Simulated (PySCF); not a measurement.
# Ethenylcyclopropane (C₅H₈): NMR shifts and spin-spin couplings at several levels of theory, part 2 of 4

PySCF 2.14.0. Atoms count from 0.

## 8. J couplings: HF/pcJ-1

Job settings and geometry (Å):

```
{"job": {"kind": "j", "xc": "HF", "basis": "pcJ-1"}, "charge": 0, "multiplicity": 1}
C      1.696426     0.017183     1.041479
C      1.252017     0.056471    -0.216185
C     -0.100638    -0.328824    -0.683855
C     -1.230746     0.673114    -0.645341
C     -1.252780    -0.525604     0.252803
H      2.706263     0.348797     1.295448
H      1.073434    -0.350065     1.862474
H      1.928024     0.418517    -1.001423
H     -0.092943    -0.968660    -1.574187
H     -1.017822     1.643391    -0.188221
H     -1.918988     0.710479    -1.494074
H     -1.085224    -0.363727     1.320505
H     -1.957111    -1.331129     0.030388
```

Level: HF/pcJ-1 indirect spin-spin coupling, non-relativistic, gas phase.

The log of the run:

```text
final grid: 99016 points
cycle   1  E = -193.8833084044  dE =  1.137e+00  |g| = 3.818e-01  |ddm| = 2.732e+00
cycle   2  E = -193.9340844593  dE = -5.078e-02  |g| = 1.170e-01  |ddm| = 4.123e-01
cycle   3  E = -193.9381669085  dE = -4.082e-03  |g| = 5.406e-02  |ddm| = 1.581e-01
cycle   4  E = -193.9389872893  dE = -8.204e-04  |g| = 7.008e-03  |ddm| = 5.488e-02
cycle   5  E = -193.9390027206  dE = -1.543e-05  |g| = 2.204e-03  |ddm| = 8.385e-03
cycle   6  E = -193.9390045272  dE = -1.807e-06  |g| = 6.143e-04  |ddm| = 2.997e-03
cycle   7  E = -193.9390047202  dE = -1.930e-07  |g| = 1.645e-04  |ddm| = 1.075e-03
cycle   8  E = -193.9390047381  dE = -1.790e-08  |g| = 4.625e-05  |ddm| = 4.297e-04
cycle   9  E = -193.9390047392  dE = -1.144e-09  |g| = 1.524e-05  |ddm| = 1.039e-04
cycle  10  E = -193.9390047394  dE = -1.487e-10  |g| = 5.742e-06  |ddm| = 3.821e-05
converged SCF energy = -193.9390047394

Indirect spin-spin couplings (Hz)
  i      j    bonds     total        FC       PSO       DSO        SD
  0 C    1 C    1    470.861   480.718    -9.996     0.139         -
  0 C    2 C    2   -151.314  -151.003    -0.275    -0.036         -
  0 C    3 C    3    123.214   123.102     0.160    -0.048         -
  0 C    4 C    3      8.697     8.811    -0.111    -0.004         -
  0 C    5 H    1    418.819   418.054     0.259     0.507         -
  0 C    6 H    1    415.388   414.635     0.185     0.568         -
  0 C    7 H    2   -228.892  -227.146    -1.230    -0.516         -
  0 C    8 H    3    116.363   116.461     0.352    -0.450         -
  0 C    9 H    4    -19.126   -19.123     0.015    -0.018         -
  0 C   10 H    4     -3.867    -3.865     0.376    -0.379         -
  0 C   11 H    4     -3.606    -3.516    -0.293     0.202         -
  0 C   12 H    4     -2.354    -2.239     0.179    -0.294         -
  1 C    2 C    1    230.807   231.938    -1.368     0.237         -
  1 C    3 C    2   -124.462  -124.264    -0.187    -0.011         -
  1 C    4 C    2     -9.294    -9.161    -0.111    -0.023         -
  1 C    5 H    2   -230.542  -228.706    -1.326    -0.510         -
  1 C    6 H    2   -233.148  -231.203    -1.466    -0.479         -
  1 C    7 H    1    405.449   404.678     0.011     0.760         -
  1 C    8 H    2   -116.715  -116.580     0.037    -0.172         -
  1 C    9 H    3     24.728    24.657    -0.025     0.096         -
  1 C   10 H    3      7.227     7.278     0.330    -0.380         -
  1 C   11 H    3      8.828     9.055    -0.223    -0.004         -
  1 C   12 H    3      5.618     5.711     0.317    -0.410         -
  2 C    3 C    1     78.586    79.366    -0.975     0.195         -
  2 C    4 C    1     37.834    38.801    -1.166     0.199         -
  2 C    5 H    3    102.465   102.564     0.341    -0.441         -
  2 C    6 H    3     96.385    96.471    -0.087     0.001         -
  2 C    7 H    2    -86.981   -86.809    -0.016    -0.155         -
  2 C    8 H    1    237.003   235.422     0.585     0.997         -
  2 C    9 H    2    -15.852   -15.954     0.364    -0.262         -
  2 C   10 H    2     -9.930   -10.009     0.370    -0.292         -
  2 C   11 H    2    -10.356   -10.469     0.384    -0.271         -
  2 C   12 H    2     -9.147    -9.213     0.350    -0.284         -
  3 C    4 C    1     33.684    34.552    -1.034     0.166         -
  3 C    5 H    4    -73.670   -73.685     0.319    -0.304         -
  3 C    6 H    4    -73.967   -73.935     0.097    -0.130         -
  3 C    7 H    3     71.152    71.190     0.177    -0.215         -
  3 C    8 H    2    -44.977   -45.050     0.355    -0.282         -
  3 C    9 H    1    205.725   204.416     0.531     0.778         -
  3 C   10 H    1    200.260   198.922     0.592     0.747         -
  3 C   11 H    2     -8.240    -8.286     0.385    -0.339         -
  3 C   12 H    2     -8.614    -8.692     0.454    -0.376         -
  4 C    5 H    4     -2.429    -2.406     0.296    -0.320         -
  4 C    6 H    4     -2.738    -2.769    -0.204     0.236         -
  4 C    7 H    3     10.677    10.737     0.419    -0.479         -
  4 C    8 H    2     -8.547    -8.592     0.349    -0.304         -
  4 C    9 H    2     -8.522    -8.597     0.417    -0.342         -
  4 C   10 H    2     -8.813    -8.879     0.444    -0.378         -
  4 C   11 H    1    197.138   195.743     0.578     0.816         -
  4 C   12 H    1    198.052   196.649     0.634     0.769         -
  5 H    6 H    2   -141.282  -141.463     3.591    -3.410         -
  5 H    7 H    3    146.047   146.515     0.142    -0.609         -
  5 H    8 H    4    -67.542   -67.411     1.533    -1.664         -
  5 H    9 H    5     11.331    11.412     0.577    -0.658         -
  5 H   10 H    5      2.960     3.047     1.267    -1.354         -
  5 H   11 H    5      1.584     1.659     0.838    -0.913         -
  5 H   12 H    5      1.157     1.268     1.311    -1.422         -
  6 H    7 H    3    154.582   155.133     2.656    -3.207         -
  6 H    8 H    4    -68.412   -68.257     1.305    -1.460         -
  6 H    9 H    5     11.274    11.360    -0.031    -0.055         -
  6 H   10 H    5      2.619     2.700     1.254    -1.335         -
  6 H   11 H    5      1.524     1.295    -2.527     2.756         -
  6 H   12 H    5      1.070     1.140     0.536    -0.606         -
  7 H    8 H    3     69.516    69.587     0.326    -0.397         -
  7 H    9 H    4    -10.967   -10.890     0.400    -0.477         -
  7 H   10 H    4     -2.882    -2.798     0.997    -1.080         -
  7 H   11 H    4     -3.632    -3.484     1.568    -1.716         -
  7 H   12 H    4     -1.451    -1.376     1.701    -1.776         -
  8 H    9 H    3     12.464    12.522     2.677    -2.735         -
  8 H   10 H    3     13.247    13.315     0.124    -0.192         -
  8 H   11 H    3      8.292     8.347     2.712    -2.767         -
  8 H   12 H    3     11.063    11.141     0.143    -0.221         -
  9 H   10 H    2    -15.588   -15.678     3.087    -2.997         -
  9 H   11 H    3     12.124    12.214     0.181    -0.270         -
  9 H   12 H    3      7.854     7.922     2.721    -2.789         -
 10 H   11 H    3      7.454     7.527     2.668    -2.740         -
 10 H   12 H    3     11.650    11.747     0.418    -0.514         -
 11 H   12 H    2    -17.047   -17.155     2.998    -2.891         -
```

It took 19 s on 1 thread of Arm Neoverse V2, shared host; peak memory 0.95 GiB.

It converged, yet the result is unsound: the reference is near a triplet instability, so Fermi-contact and spin-dipole terms are unreliable. Its HOMO lies at -9.49 eV, against -6.98 eV in step 3 (PBE0/cc-pVDZ), a different level, so the two don't compare directly.

## 9. Spin-spin couplings: LDA/pcJ-1

Same as in step 8 but for these lines:

```diff
@@ -1,2 +1,2 @@
-{"job": {"kind": "j", "xc": "HF", "basis": "pcJ-1"}, "charge": 0, "multiplicity": 1}
+{"job": {"kind": "j", "xc": "LDA", "basis": "pcJ-1"}, "charge": 0, "multiplicity": 1}
 C      1.696426     0.017183     1.041479
```

With the program's defaults for keys left out, this is: LDA/pcJ-1 indirect spin-spin coupling, non-relativistic, gas phase.

The log of the run:

```text
coarse grid: 10392 points
cycle   1  E = -193.3196432245  dE =  3.436e-01  |g| = 5.652e-01  |ddm| = 2.855e+00
cycle   2  E = -193.2067967774  dE =  1.128e-01  |g| = 8.615e-01  |ddm| = 1.236e+00
cycle   3  E = -193.4045229074  dE = -1.977e-01  |g| = 7.059e-02  |ddm| = 8.363e-01
cycle   4  E = -193.4043272291  dE =  1.957e-04  |g| = 7.169e-02  |ddm| = 1.226e-01
cycle   5  E = -193.4055301583  dE = -1.203e-03  |g| = 2.275e-02  |ddm| = 6.777e-02
cycle   6  E = -193.4056612763  dE = -1.311e-04  |g| = 5.661e-03  |ddm| = 2.125e-02
cycle   7  E = -193.4056690917  dE = -7.815e-06  |g| = 6.482e-04  |ddm| = 4.840e-03
final grid: 99016 points
cycle   8  E = -193.4634458928  dE = -1.454e-04  |g| = 5.510e-03  |ddm| = 2.637e-02
cycle   9  E = -193.4634418244  dE =  4.068e-06  |g| = 5.550e-03  |ddm| = 8.707e-03
cycle  10  E = -193.4634494346  dE = -7.610e-06  |g| = 1.586e-03  |ddm| = 6.489e-03
cycle  11  E = -193.4634500118  dE = -5.771e-07  |g| = 3.144e-04  |ddm| = 1.421e-03
cycle  12  E = -193.4634500344  dE = -2.262e-08  |g| = 3.489e-05  |ddm| = 2.581e-04
cycle  13  E = -193.4634500345  dE = -1.249e-10  |g| = 2.744e-05  |ddm| = 5.225e-05
converged SCF energy = -193.4634500345

Indirect spin-spin couplings (Hz)
  i      j    bonds     total        FC       PSO       DSO        SD
  0 C    1 C    1     57.977    67.637    -9.807     0.147         -
  0 C    2 C    2      1.016     1.430    -0.378    -0.036         -
  0 C    3 C    3      0.871     0.726     0.193    -0.048         -
  0 C    4 C    3      4.177     4.341    -0.161    -0.004         -
  0 C    5 H    1    131.691   130.553     0.586     0.552         -
  0 C    6 H    1    125.692   124.526     0.550     0.617         -
  0 C    7 H    2      3.670     5.358    -1.179    -0.509         -
  0 C    8 H    3      3.281     3.412     0.317    -0.448         -
  0 C    9 H    4     -0.231    -0.223     0.009    -0.017         -
  0 C   10 H    4      0.609     0.602     0.386    -0.378         -
  1 C    2 C    1     39.002    40.566    -1.807     0.243         -
  1 C    3 C    2     -1.271    -0.979    -0.281    -0.011         -
  1 C    4 C    2     -1.137    -0.947    -0.168    -0.023         -
  1 C    5 H    2      2.769     4.558    -1.285    -0.503         -
  1 C    6 H    2     -0.010     1.890    -1.429    -0.471         -
  1 C    7 H    1    124.135   123.014     0.313     0.809         -
  1 C    8 H    2      0.460     0.650    -0.024    -0.166         -
  1 C    9 H    3      4.900     4.832    -0.028     0.096         -
  1 C   10 H    3      1.951     2.020     0.310    -0.379         -
  1 C   11 H    3      4.415     4.658    -0.240    -0.002         -
  1 C   12 H    3      2.524     2.613     0.319    -0.408         -
  2 C    3 C    1      3.415     3.967    -0.750     0.198         -
  2 C    4 C    1      6.963     7.798    -1.037     0.202         -
  2 C    5 H    3     10.919    11.045     0.314    -0.440         -
  2 C    6 H    3      6.705     6.817    -0.115     0.003         -
  2 C    7 H    2      6.733     6.972    -0.088    -0.150         -
  2 C    8 H    1    127.971   126.223     0.718     1.030         -
  2 C    9 H    2     -0.723    -0.867     0.400    -0.256         -
  2 C   10 H    2     -0.417    -0.522     0.392    -0.287         -
  2 C   11 H    2     -1.084    -1.239     0.421    -0.266         -
  2 C   12 H    2     -0.019    -0.099     0.360    -0.280         -
  3 C    4 C    1      5.569     6.218    -0.817     0.168         -
  3 C    5 H    4     -0.912    -0.934     0.325    -0.303         -
  3 C    6 H    4     -1.000    -0.959     0.088    -0.129         -
  3 C    7 H    3      0.268     0.321     0.161    -0.213         -
  3 C    8 H    2     -0.947    -1.044     0.374    -0.277         -
  3 C    9 H    1    133.106   131.623     0.670     0.813         -
  3 C   10 H    1    132.495   130.949     0.765     0.781         -
  3 C   11 H    2     -0.454    -0.522     0.403    -0.334         -
  3 C   12 H    2     -0.714    -0.819     0.477    -0.373         -
  4 C    5 H    4      0.513     0.546     0.286    -0.319         -
  4 C    6 H    4      0.270     0.227    -0.193     0.236         -
  4 C    7 H    3      4.291     4.371     0.399    -0.478         -
  4 C    8 H    2      0.858     0.805     0.352    -0.299         -
  4 C    9 H    2     -0.175    -0.289     0.451    -0.338         -
  4 C   10 H    2     -0.765    -0.865     0.473    -0.374         -
  4 C   11 H    1    130.347   128.696     0.796     0.856         -
  4 C   12 H    1    132.611   130.966     0.840     0.805         -
  5 H    6 H    2      2.234     1.991     3.601    -3.358         -
  5 H    7 H    3      8.662     9.112     0.132    -0.583         -
  5 H    8 H    4     -0.883    -0.755     1.529    -1.657         -
  5 H    9 H    5      0.249     0.325     0.578    -0.654         -
  5 H   10 H    5      0.352     0.429     1.273    -1.350         -
  5 H   11 H    5     -0.187    -0.118     0.841    -0.910         -
  5 H   12 H    5     -0.217    -0.112     1.313    -1.417         -
  6 H    7 H    3     13.121    13.636     2.677    -3.192         -
  6 H    8 H    4     -1.281    -1.130     1.299    -1.450         -
  6 H   11 H    5     -0.264    -0.469    -2.532     2.737         -
  6 H   12 H    5     -0.214    -0.151     0.539    -0.602         -
  7 H    8 H    3      3.297     3.375     0.296    -0.373         -
  7 H   10 H    4     -0.212    -0.129     0.989    -1.072         -
  7 H   11 H    4     -0.665    -0.517     1.561    -1.709         -
  7 H   12 H    4      0.390     0.457     1.703    -1.770         -
  8 H    9 H    3      4.656     4.698     2.676    -2.719         -
  8 H   10 H    3      8.412     8.463     0.119    -0.170         -
  8 H   11 H    3      5.095     5.134     2.712    -2.750         -
  8 H   12 H    3      6.750     6.813     0.135    -0.198         -
  9 H   10 H    2     -2.182    -2.328     3.096    -2.950         -
  9 H   11 H    3      8.746     8.813     0.178    -0.245         -
  9 H   12 H    3      5.475     5.524     2.727    -2.776         -
 10 H   11 H    3      5.089     5.143     2.672    -2.726         -
 10 H   12 H    3      8.096     8.171     0.418    -0.492         -
 11 H   12 H    2     -3.187    -3.362     3.014    -2.839         -
```

It took 14 s on 1 thread of Arm Neoverse V2, shared host; peak memory 0.79 GiB.

A choice of the couplings up to four bonds, sorted by the number of bonds, with means over like pairs; isotopes 13C, 1H:

| pair | bonds | J (Hz) | Fermi contact (Hz) | dihedral (°) | measured size |
| --- | --- | --- | --- | --- | --- |
| C3–H10 | 1 | 132.6 | 131.0 | – | – |
| C3–H9 | 1 | 131.7 | 130.2 | – | – |
| C0–H5 | 1 | 131.7 | 130.6 | – | – |
| C2–H8 | 1 | 128.0 | 126.2 | – | – |
| C0–H6 | 1 | 125.7 | 124.5 | – | – |
| C1–H7 | 1 | 124.1 | 123.0 | – | – |
| C0–C1 | 1 | 58.0 | 67.6 | – | – |
| C1–C2 | 1 | 39.0 | 40.6 | – | – |
| C3–C4 | 1 | 5.6 | 6.2 | – | – |
| C2–H7 | 2 | 6.7 | 7.0 | – | – |
| C0–H7 | 2 | 3.7 | 5.4 | – | – |
| C1–H5 | 2 | 2.8 | 4.6 | – | – |
| H9–H10 | 2 | -2.7 | -2.8 | – | 4.5 |
| H5–H6 | 2 | 2.2 | 2.0 | – | 1.8 |
| C1–C3 | 2 | -1.2 | -1.0 | – | – |
| C0–C2 | 2 | 1.0 | 1.4 | – | – |
| H6–H7 | 3 | 13.1 | 13.6 | -179 | 17.1 |
| C2–H5 | 3 | 10.9 | 11.0 | -178 | – |
| H9–H11 | 3 | 8.7 | 8.8 | 2 | – |
| H5–H7 | 3 | 8.7 | 9.1 | 1 | 10.4 |
| H10–H12 | 3 | 8.1 | 8.2 | 0 | – |
| H8–H10 | 3 | 7.6 | 7.6 | -2 | 8.2 |
| C2–H6 | 3 | 6.7 | 6.8 | 2 | – |
| H9–H12 | 3 | 5.3 | 5.3 | 146 | – |
| H8–H9 | 3 | 4.9 | 4.9 | -145 | 4.9 |
| H6–H8 | 4 | -1.3 | -1.1 | – | – |

Measured values: solution (compiled); Pretsch, Buehlmann, Badertscher, Structure Determination of Organic Compounds, 4th ed., Springer 2009.

The spin-dipole term was not solved, so all couplings lack that part.

Joined with the shifts from before (PBE0/cc-pVDZ, unscaled), the couplings predict the line list below for 500 MHz.

¹H NMR δ 6.40 (ddd, J = 13.1, 8.7, 3.3 Hz, 1H), 5.09 (ddd, J = 13.1, 2.2, 1.3 Hz, 1H), 5.05 (dd, J = 8.7, 2.2 Hz, 1H), 1.15 (m, 1H), 0.45 (m, 2H), 0.40 (m, 2H).

## 10. J couplings: PBE/pcJ-1

Same as in step 9 but for these lines:

```diff
@@ -1,2 +1,2 @@
-{"job": {"kind": "j", "xc": "LDA", "basis": "pcJ-1"}, "charge": 0, "multiplicity": 1}
+{"job": {"kind": "j", "xc": "PBE", "basis": "pcJ-1"}, "charge": 0, "multiplicity": 1}
 C      1.696426     0.017183     1.041479
```

Level: PBE/pcJ-1 indirect spin-spin coupling, non-relativistic, gas phase.

The log of the run:

```text
coarse grid: 10392 points
cycle   1  E = -194.9073087004  dE =  3.659e-01  |g| = 5.320e-01  |ddm| = 2.848e+00
cycle   2  E = -194.8138999097  dE =  9.341e-02  |g| = 7.996e-01  |ddm| = 1.198e+00
cycle   3  E = -194.9856451493  dE = -1.717e-01  |g| = 6.202e-02  |ddm| = 7.895e-01
cycle   4  E = -194.9858088084  dE = -1.637e-04  |g| = 5.255e-02  |ddm| = 9.939e-02
cycle   5  E = -194.9864153242  dE = -6.065e-04  |g| = 2.041e-02  |ddm| = 5.274e-02
cycle   6  E = -194.9865210840  dE = -1.058e-04  |g| = 5.527e-03  |ddm| = 1.922e-02
cycle   7  E = -194.9865286176  dE = -7.534e-06  |g| = 6.040e-04  |ddm| = 4.627e-03
final grid: 99016 points
cycle   8  E = -195.0303298941  dE = -1.260e-04  |g| = 1.234e-02  |ddm| = 3.401e-02
cycle   9  E = -195.0302764746  dE =  5.342e-05  |g| = 1.887e-02  |ddm| = 2.730e-02
cycle  10  E = -195.0303691813  dE = -9.271e-05  |g| = 2.291e-03  |ddm| = 1.750e-02
cycle  11  E = -195.0303698299  dE = -6.487e-07  |g| = 1.661e-03  |ddm| = 3.006e-03
cycle  12  E = -195.0303705483  dE = -7.184e-07  |g| = 3.344e-04  |ddm| = 1.381e-03
cycle  13  E = -195.0303705747  dE = -2.641e-08  |g| = 6.726e-05  |ddm| = 3.121e-04
cycle  14  E = -195.0303705758  dE = -1.067e-09  |g| = 1.027e-05  |ddm| = 7.055e-05
cycle  15  E = -195.0303705758  dE = -1.933e-11  |g| = 5.931e-06  |ddm| = 1.747e-05
converged SCF energy = -195.0303705758

Indirect spin-spin couplings (Hz)
  i      j    bonds     total        FC       PSO       DSO        SD
  0 C    1 C    1     70.519    79.790    -9.419     0.147         -
  0 C    2 C    2      0.272     0.645    -0.337    -0.036         -
  0 C    3 C    3      2.295     2.160     0.183    -0.048         -
  0 C    4 C    3      4.490     4.636    -0.143    -0.004         -
  0 C    5 H    1    154.853   153.719     0.585     0.549         -
  0 C    6 H    1    149.153   148.009     0.531     0.612         -
  0 C    7 H    2      2.128     3.793    -1.157    -0.509         -
  0 C    8 H    3      5.077     5.199     0.326    -0.448         -
  0 C    9 H    4     -0.373    -0.365     0.009    -0.017         -
  0 C   10 H    4      0.734     0.728     0.385    -0.378         -
  0 C   12 H    4      0.195     0.310     0.178    -0.293         -
  1 C    2 C    1     49.699    51.221    -1.765     0.243         -
  1 C    3 C    2     -2.265    -1.997    -0.257    -0.011         -
  1 C    4 C    2     -1.447    -1.271    -0.153    -0.023         -
  1 C    5 H    2      1.205     2.962    -1.254    -0.503         -
  1 C    6 H    2     -1.441     0.425    -1.395    -0.471         -
  1 C    7 H    1    146.692   145.578     0.309     0.806         -
  1 C    8 H    2     -0.943    -0.756    -0.020    -0.167         -
  1 C    9 H    3      5.497     5.432    -0.031     0.096         -
  1 C   10 H    3      2.246     2.311     0.314    -0.379         -
  1 C   11 H    3      4.924     5.155    -0.229    -0.002         -
  1 C   12 H    3      2.898     2.982     0.324    -0.408         -
  2 C    3 C    1      9.087     9.632    -0.743     0.198         -
  2 C    4 C    1     12.833    13.635    -1.005     0.202         -
  2 C    5 H    3     12.706    12.831     0.316    -0.441         -
  2 C    6 H    3      7.268     7.371    -0.106     0.003         -
  2 C    7 H    2      6.538     6.772    -0.083    -0.151         -
  2 C    8 H    1    151.405   149.693     0.686     1.026         -
  2 C    9 H    2     -1.706    -1.849     0.399    -0.256         -
  2 C   10 H    2     -1.407    -1.511     0.391    -0.287         -
  2 C   11 H    2     -2.095    -2.246     0.417    -0.267         -
  2 C   12 H    2     -1.077    -1.156     0.359    -0.280         -
  3 C    4 C    1     11.561    12.214    -0.822     0.168         -
  3 C    5 H    4     -1.427    -1.448     0.324    -0.303         -
  3 C    6 H    4     -1.506    -1.466     0.089    -0.129         -
  3 C    7 H    3      0.660     0.712     0.161    -0.213         -
  3 C    8 H    2     -2.379    -2.473     0.371    -0.277         -
  3 C    9 H    1    156.924   155.486     0.630     0.808         -
  3 C   10 H    1    155.871   154.371     0.723     0.777         -
  3 C   11 H    2     -1.599    -1.666     0.401    -0.334         -
  3 C   12 H    2     -1.882    -1.980     0.471    -0.373         -
  4 C    5 H    4      0.573     0.604     0.288    -0.319         -
  4 C    6 H    4      0.251     0.210    -0.196     0.236         -
  4 C    7 H    3      5.382     5.459     0.402    -0.478         -
  4 C    8 H    2     -0.152    -0.205     0.352    -0.299         -
  4 C    9 H    2     -1.273    -1.380     0.446    -0.338         -
  4 C   10 H    2     -1.810    -1.903     0.468    -0.374         -
  4 C   11 H    1    154.184   152.599     0.736     0.849         -
  4 C   12 H    1    155.940   154.344     0.795     0.801         -
  5 H    6 H    2      1.969     1.716     3.620    -3.368         -
  5 H    7 H    3     10.276    10.726     0.135    -0.585         -
  5 H    8 H    4     -1.269    -1.144     1.533    -1.658         -
  5 H    9 H    5      0.336     0.409     0.581    -0.654         -
  5 H   10 H    5      0.424     0.499     1.276    -1.351         -
  5 H   11 H    5     -0.178    -0.110     0.843    -0.911         -
  5 H   12 H    5     -0.228    -0.126     1.316    -1.418         -
  6 H    7 H    3     16.821    17.333     2.683    -3.196         -
  6 H    8 H    4     -1.819    -1.671     1.303    -1.451         -
  6 H    9 H    5      0.183     0.261    -0.029    -0.048         -
  6 H   11 H    5     -0.276    -0.479    -2.539     2.742         -
  6 H   12 H    5     -0.239    -0.178     0.541    -0.602         -
  7 H    8 H    3      4.018     4.094     0.301    -0.376         -
  7 H   10 H    4     -0.221    -0.140     0.991    -1.073         -
  7 H   11 H    4     -0.797    -0.652     1.566    -1.710         -
  7 H   12 H    4      0.503     0.569     1.705    -1.771         -
  8 H    9 H    3      5.657     5.698     2.680    -2.722         -
  8 H   10 H    3      9.810     9.856     0.125    -0.171         -
  8 H   11 H    3      6.208     6.245     2.716    -2.753         -
  8 H   12 H    3      8.002     8.060     0.142    -0.200         -
  9 H   10 H    2     -3.814    -3.971     3.114    -2.958         -
  9 H   11 H    3     10.075    10.138     0.185    -0.247         -
  9 H   12 H    3      6.533     6.581     2.730    -2.778         -
 10 H   11 H    3      6.077     6.130     2.676    -2.729         -
 10 H   12 H    3      9.414     9.484     0.423    -0.493         -
 11 H   12 H    2     -5.088    -5.271     3.031    -2.849         -
```

It took 21 s on 1 thread of Arm Neoverse V2, shared host; peak memory 0.79 GiB.

In short: J(C3,H10) 155.9 Hz, J(C3,H9) 155.6 Hz, J(C0,H5) 154.9 Hz (means over like pairs).

(Part 2 of 4 ends here.)
